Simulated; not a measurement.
Results of r²SCAN (PAW) for rock-salt NbC.

Settings: plane-wave cutoff 600 eV, 16×16×16 k mesh, Fermi–Dirac smearing 0.1 eV, finite displacements, no spin polarisation, scalar-relativistic PAW data made under PBE.

Computed at the level's own relaxed cell.

```
NbC
1.0
    0.00000     2.24083     2.24083
    2.24083     0.00000     2.24083
    2.24083     2.24083     0.00000
Nb C
1 1
Direct
  0.00000   0.00000   0.00000
  0.50000   0.50000   0.50000
```

Harmonic phonon frequencies (cm⁻¹; i marks an imaginary mode):

```csv
q point,frequencies
Γ,0 0 0 512 512 512
X,205 205 235 541 541 581
L,93 93 152 584 584 652
```

Measured, for comparison: zone-centre TO phonon frequency 557 cm⁻¹ (temperature not stated, no zero-point or thermal correction, Gamma LTO (metal, TO = LO); as tabulated in Savrasov (1996), arXiv:cond-mat/9604125). Computed (rounded) less measured: zone-centre TO phonon frequency -8 %.

No imaginary mode appears at these points.
